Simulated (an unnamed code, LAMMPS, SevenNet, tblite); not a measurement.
## Ladder of methods for the elastic constant C11 of wurtzite GaN

Reference value: 390 GPa (measured, temperature not stated, not corrected to a static lattice, our sources range from 359 to 390; as tabulated in Oses et al. (2018), arXiv:1811.08464).

```csv
level (code),value (GPa),cell (Å³/atom),difference (%)
Tersoff GaN.tersoff (LAMMPS),345,11.38,-11.5
GFN1-xTB (tblite),174,12.90,-55
SevenNet-0,311,11.75,-20
LDA (unnamed code),368,11.05,-5.6
PBE (unnamed code),324,11.76,-16.9
PBEsol (unnamed code),344,11.37,-11.8
r²SCAN (unnamed code),363,11.37,-6.9
```

Leaving aside Tersoff GaN.tersoff (such potentials are often fitted to it): The reference's temperature isn't stated, so close values are not ranked against it. Off by more than 25 %, or 35 % on the side where a correction would as a rule narrow the miss (bounds picked here): GFN1-xTB (-55 %).

The measured value isn't corrected to a static lattice, so vibrations enter the comparison. A static lattice is as a rule stiffer than a warm one, by over a tenth in soft solids.  GFN1-xTB: the method was fitted mainly to molecules. GFN1-xTB: the run uses a supercell at the zone centre in place of a k mesh. Each level is taken at its own relaxed cell. Cutoffs differ between the levels. The unnamed code's density-functional and Hartree–Fock values are scalar-relativistic unless marked +SOC, with PAW data made under PBE.

Empirical potentials (Tersoff GaN.tersoff) are fitted to chosen data: where that held the value shown, agreement is built in, and what lay outside the fit can be far off. Machine-learned potentials (SevenNet-0) are trained on DFT data: a solid inside that data is no test of them.

Differences are worked out from the printed values.

The unnamed code is a quantum-chemistry and plane-wave program.
